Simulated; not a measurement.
**BHCl₂+ (doublet): correlated methods under varied settings**

Aim: run BHCl₂+ (doublet) at one geometry under a spread of methods and options, and see what each costs and gives.

The runs use an electronic-structure code, Gaussian basis; the settings change from run to run.

19 further runs of the same task are left out: 2 for a known fault of the program, 7 that didn't finish, 10 set aside as unsound or not needed.

## 1. The system

The geometry is a PBE0/def2-TZVP stationary point (not a proven minimum) of the parent state, kept for this charge and spin.

4 atoms, charge 1, spin multiplicity 2.

Atoms are counted from 1 here; the program's logs count them from 0.

Bond lengths: B1–Cl2 1.734 Å, B1–Cl3 1.734 Å, B1–H4 1.187 Å. Angles: Cl2–B1–Cl3 120.7°, Cl2–B1–H4 119.6°, Cl3–B1–H4 119.6°.

## 2. HF/cc-pVDZ

Input file in.yaml:

```yaml
crystal:
  periodic: [false, false, false]
  atoms:
    - {symbol: B, position_ang: [0.000000, -0.720350, 0.000000]}
    - {symbol: Cl, position_ang: [0.000000, 0.136941, -1.507441]}
    - {symbol: Cl, position_ang: [0.000000, 0.136941, 1.507441]}
    - {symbol: H, position_ang: [0.000000, -1.907074, 0.000000]}
basis:
  gaussian: {orbitals: cc-pVDZ}
total_charge: 1
magnetization: {spin_polarized: true, initial_magnetization: 1}
hamiltonian: {xc: hf}
accuracy: high
output: {forces: true, orbitals: {seedname: orbitals}}
```

Started as:

```bash
$ dft run in.yaml --threads 1 --pin off --events-out ev --progress --plain --max-ram 2393MiB
```

What it wrote:

```text
Functional definition: HF
  name "HF"
  cite "Fock, Z. Phys. 61, 126 (1930) doi:10.1007/BF01340294"
  parent pbe
  exchange = exact_x
  correlation = 0
1198 factors; integrals over basis functions are off by at most 3.7e-9 eV
mean field evaluation 1: about -25683.7508 eV, gradient 1.4e1 eV
mean field evaluation 2: about -25683.8086 eV, gradient 1.4e1 eV
mean field evaluation 4: about -25685.2382 eV, gradient 1.9e0 eV
mean field evaluation 8: about -25685.2998 eV, gradient 1.9e-1 eV
mean field evaluation 16: about -25685.3023 eV, gradient 4.1e-3 eV
mean field evaluation 32: about -25685.3023 eV, gradient 1.3e-7 eV
mean field evaluation 64: about -25685.7520 eV, gradient 6.2e-1 eV
mean field evaluation 96: about -25685.4027 eV, gradient 3.3e0 eV
mean field evaluation 128: about -25685.3023 eV, gradient 2.0e-5 eV
mean field -25685.97812792 eV, -943.9422856197 hartree, gradient 2.6e-8 eV, S^2 0.759369; 5 other end points of the search recorded, 0 dependent functions left out
the calculation of the forces begins
reference -25685.97812792 eV, -943.9422856197 hartree; 20, 19 occupied and 35, 36 virtual orbitals, 1198 factors
WARN: the results are in doubt because the forces break the atoms' symmetry
Total energy: -25685.97812792 eV, -943.9422856197 hartree
Atom 0 at     0.000000    -0.720350     0.000000 Å, force     0.000000    -1.008274     3.558497 eV/Å
Atom 1 at     0.000000     0.136941    -1.507441 Å, force    -0.000000     1.015057    -1.813874 eV/Å
Atom 2 at     0.000000     0.136941     1.507441 Å, force     0.000000    -0.045587    -1.034350 eV/Å
Atom 3 at     0.000000    -1.907074     0.000000 Å, force     0.000000     0.038804    -0.710273 eV/Å
Dipole moment:    -0.000000    -0.200349    -0.814131 e Å
In doubt: the forces break the atoms' symmetry
```

Run time: 4.7 s. Hardware: 1 thread of Arm Neoverse V1, shared host.

From the report: ⟨S²⟩ of the determinant 0.759 (pure doublet: 0.75). The program marks this result as in doubt; its last lines say why.

## 3. CCSD(T)/6-31G

Input file in.yaml:

```yaml
crystal:
  periodic: [false, false, false]
  atoms:
    - {symbol: B, position_ang: [0.000000, -0.720350, 0.000000]}
    - {symbol: Cl, position_ang: [0.000000, 0.136941, -1.507441]}
    - {symbol: Cl, position_ang: [0.000000, 0.136941, 1.507441]}
    - {symbol: H, position_ang: [0.000000, -1.907074, 0.000000]}
basis:
  gaussian: {orbitals: 6-31G}
total_charge: 1
magnetization: {spin_polarized: false, initial_magnetization: 1}
hamiltonian: {xc: {name: B3LYP}}
correlation: {method: ccsd_t, electrons: all}
scf: {lower_state_search: full}
```

The command is unchanged.

What it wrote, cut to the lines that bear on the results:

```text
Functional definition: B3LYP
  name "B3LYP"
  cite "Stephens, Devlin, Chabalowski & Frisch, J. Phys. Chem. 98, 11623 (1994) doi:10.1021/j100096a001"
  cite "Becke, Phys. Rev. A 38, 3098 (1988) doi:10.1103/PhysRevA.38.3098"
  cite "Lee, Yang & Parr, Phys. Rev. B 37, 785 (1988) doi:10.1103/PhysRevB.37.785"
  cite "Vosko, Wilk & Nusair, Can. J. Phys. 58, 1200 (1980) doi:10.1139/p80-159"
[...]
438 factors; integrals over basis functions are off by at most 2.6e-4 eV
[...]
mean field -25726.62912209 eV, -945.4361821011 hartree, gradient 2.9e-6 eV, S^2 0.750000; 20 other end points of the search recorded, 0 dependent functions left out
[...]
reference -25681.46972817 eV, -943.7766049850 hartree; 20, 19 occupied and 17, 18 virtual orbitals, 438 factors
second order -4.84472703 eV of doubles, -0.42280559 eV of singles
cycle   1  -5.03854228 eV  change   -4.9e-1 eV  update   7.4e-2
[...]
cycle  11  -5.34233809 eV  change   -5.7e-7 eV  update   4.8e-6
perturbative correction -0.26132402 eV, -0.0096034805 hartree
WARN: these amplitudes may be one of several solutions (largest doubles amplitude 0.07, level shift 4.08 eV)
Total energy: -25687.07339028 eV, -943.9825357691 hartree
```

Wall time 14 s (1 thread of Arm Neoverse V1, shared host).

From the report: correlation -5.6037 eV; T1 0.011; largest double amplitude 0.07. The orbitals are Kohn-Sham ones, so correlation energy and T1 don't compare with those on Hartree-Fock orbitals. The report flags that the cluster equations may have other roots.

## 4. CCSD/cc-pVDZ

Edit in.yaml of step 3 so:

```diff
@@ -8,7 +8,6 @@
 basis:
-  gaussian: {orbitals: 6-31G}
+  gaussian: {orbitals: cc-pVDZ}
 total_charge: 1
-magnetization: {spin_polarized: false, initial_magnetization: 1}
+magnetization: {spin_polarized: true, initial_magnetization: 1}
 hamiltonian: {xc: {name: B3LYP}}
-correlation: {method: ccsd_t, electrons: all}
-scf: {lower_state_search: full}
+correlation: {method: ccsd, electrons: outside_noble_gas}
```

Launched as before.

What it wrote, cut to the lines that bear on the results:

```text
Functional definition: B3LYP
  name "B3LYP"
  cite "Stephens, Devlin, Chabalowski & Frisch, J. Phys. Chem. 98, 11623 (1994) doi:10.1021/j100096a001"
  cite "Becke, Phys. Rev. A 38, 3098 (1988) doi:10.1103/PhysRevA.38.3098"
  cite "Lee, Yang & Parr, Phys. Rev. B 37, 785 (1988) doi:10.1103/PhysRevB.37.785"
  cite "Vosko, Wilk & Nusair, Can. J. Phys. 58, 1200 (1980) doi:10.1139/p80-159"
[...]
563 factors; integrals over basis functions are off by at most 1.2e-3 eV
[...]
mean field -25729.41650210 eV, -945.5386164272 hartree, gradient 9.0e-7 eV, S^2 0.754151; 7 other end points of the search recorded, 0 dependent functions left out
11 core orbitals not correlated: weight in the atoms' cores, before any rotation towards them, 1.000 or more for the frozen orbitals, at most 0.000 for the correlated occupied ones
reference -25684.81564415 eV, -943.8995651292 hartree; 9, 8 occupied and 35, 36 virtual orbitals, 563 factors
second order -10.15499947 eV of doubles, -0.26892889 eV of singles
cycle   1  -10.44491936 eV  change    -1.1e0 eV  update   7.2e-2
[...]
cycle  12  -10.83464650 eV  change   -9.7e-7 eV  update   2.4e-6
WARN: these amplitudes may be one of several solutions (largest doubles amplitude 0.06, level shift 3.65 eV)
Total energy: -25695.65029065 eV, -944.2977310442 hartree
```

Wall time 10 s (1 thread of Arm Neoverse V1, shared host).

From the report: ⟨S²⟩ of the determinant 0.754 (pure doublet: 0.75); correlation -10.8346 eV; T1 0.010; largest double amplitude 0.06. The orbitals are Kohn-Sham ones, so correlation energy and T1 don't compare with those on Hartree-Fock orbitals. The report flags that the cluster equations may have other roots.

## 5. CCSD on ROHF/cc-pVDZ

Edit in.yaml of step 4 so:

```diff
@@ -10,4 +10,5 @@
 total_charge: 1
-magnetization: {spin_polarized: true, initial_magnetization: 1}
-hamiltonian: {xc: {name: B3LYP}}
+magnetization: {spin_polarized: false, initial_magnetization: 1}
 correlation: {method: ccsd, electrons: outside_noble_gas}
+accuracy: high
+output: {forces: true}
```

Same command.

What it wrote, cut to the lines that bear on the results:

```text
Functional definition: HF
  name "HF"
  cite "Fock, Z. Phys. 61, 126 (1930) doi:10.1007/BF01340294"
  parent pbe
[...]
1198 factors; integrals over basis functions are off by at most 3.7e-9 eV
[...]
mean field -25685.84686217 eV, -943.9374616926 hartree, gradient 2.6e-8 eV, S^2 0.750000; 19 other end points of the search recorded, 0 dependent functions left out
[...]
determinant -25685.84686217 eV, -943.9374616926 hartree, with singles and doubles -25695.91819625 eV, -944.3075763933 hartree
determinant -25685.27105455 eV, -943.9163011525 hartree, with singles and doubles -25695.83590893 eV, -944.3045523899 hartree
determinant -25685.25993439 eV, -943.9158924943 hartree, with singles and doubles -25695.46037226 eV, -944.2907516719 hartree
determinant -25685.08156900 eV, -943.9093376873 hartree, with singles and doubles -25695.79372768 eV, -944.3030022575 hartree
[...]
reference -25685.84686217 eV, -943.9374616926 hartree; 9, 8 occupied and 35, 36 virtual orbitals, 1198 factors
second order -8.94260075 eV of doubles, -0.08577406 eV of singles
cycle   1  -10.07699750 eV  change    4.5e-7 eV  update   2.2e-6
[...]
cycle  19  -10.07699593 eV  change  -9.8e-10 eV  update  6.6e-10
[...]
WARN: the results are in doubt because the forces break the atoms' symmetry
Total energy: -25695.92385810 eV, -944.3077844625 hartree
Atom 0 at     0.000000    -0.720350     0.000000 Å, force    -0.000000     0.111497     2.424620 eV/Å
Atom 1 at     0.000000     0.136941    -1.507441 Å, force     0.000000     0.522332    -1.207009 eV/Å
Atom 2 at     0.000000     0.136941     1.507441 Å, force     0.000000    -0.046035    -0.619853 eV/Å
Atom 3 at     0.000000    -1.907074     0.000000 Å, force     0.000000    -0.587795    -0.597758 eV/Å
Dipole moment:    -0.000000    -0.190879    -0.650671 e Å
In doubt: the forces break the atoms' symmetry
```

Wall time 49 s (1 thread of Arm Neoverse V1, shared host); peak memory 0.31 GiB.

From the report: correlation -10.0770 eV; T1 0.030; largest double amplitude 0.04. Mind the lines of doubt at the end of the log.

## 6. BCCD(T) on UHF/def2-SVP

Edit in.yaml of step 5 so:

```diff
@@ -8,7 +8,6 @@
 basis:
-  gaussian: {orbitals: cc-pVDZ}
+  gaussian: {orbitals: def2-SVP}
 total_charge: 1
-magnetization: {spin_polarized: false, initial_magnetization: 1}
-correlation: {method: ccsd, electrons: outside_noble_gas}
-accuracy: high
+magnetization: {spin_polarized: true, initial_magnetization: 1}
+correlation: {method: bccd_t, electrons: outside_noble_gas}
 output: {forces: true}
```

Launched as before.

What it wrote, cut to the lines that bear on the results:

```text
Functional definition: HF
  name "HF"
  cite "Fock, Z. Phys. 61, 126 (1930) doi:10.1007/BF01340294"
  parent pbe
[...]
517 factors; integrals over basis functions are off by at most 1.0e-3 eV
[...]
mean field -25677.29360615 eV, -943.6231353313 hartree, gradient 2.5e-6 eV, S^2 0.759015; 17 other end points of the search recorded, 0 dependent functions left out
determinant -25677.29360615 eV, -943.6231353313 hartree, with singles and doubles -25687.26729011 eV, -943.9896614564 hartree
determinant -25676.84465808 eV, -943.6066367941 hartree, with singles and doubles -25687.18734227 eV, -943.9867234276 hartree
determinant -25676.71456497 eV, -943.6018559605 hartree, with singles and doubles -25686.85167504 eV, -943.9743878844 hartree
determinant -25676.64981909 eV, -943.5994765931 hartree, with singles and doubles -25686.91610816 eV, -943.9767557580 hartree
[...]
reference -25677.29360615 eV, -943.6231353313 hartree; 9, 8 occupied and 35, 36 virtual orbitals, 517 factors
second order -8.91040970 eV of doubles, -0.00000000 eV of singles
cycle   1  -9.95305470 eV  change    2.6e-2 eV  update   1.5e-2
[...]
cycle  21  -9.95172286 eV  change   -8.6e-9 eV  update   1.5e-7
perturbative correction -0.31972597 eV, -0.0117497128 hartree
[...]
WARN: the results are in doubt because the forces break the atoms' symmetry
Total energy: -25687.56505498 eV, -944.0006041135 hartree
Atom 0 at     0.000000    -0.720350     0.000000 Å, force     0.000000     0.548864     2.322310 eV/Å
Atom 1 at     0.000000     0.136941    -1.507441 Å, force    -0.000000     0.322533    -0.955000 eV/Å
Atom 2 at     0.000000     0.136941     1.507441 Å, force    -0.000000    -0.204219    -0.781772 eV/Å
Atom 3 at     0.000000    -1.907074     0.000000 Å, force    -0.000000    -0.667178    -0.585539 eV/Å
Dipole moment:     0.000000    -0.188226    -0.607731 e Å
In doubt: the forces break the atoms' symmetry
```

It took 32 s on 1 thread of Arm Neoverse V1, shared host; peak memory 0.27 GiB.

From the report: ⟨S²⟩ of the determinant 0.759 (pure doublet: 0.75); correlation -10.2714 eV; largest double amplitude 0.04. Mind the lines of doubt at the end of the log.

[end of part 1 of 2]
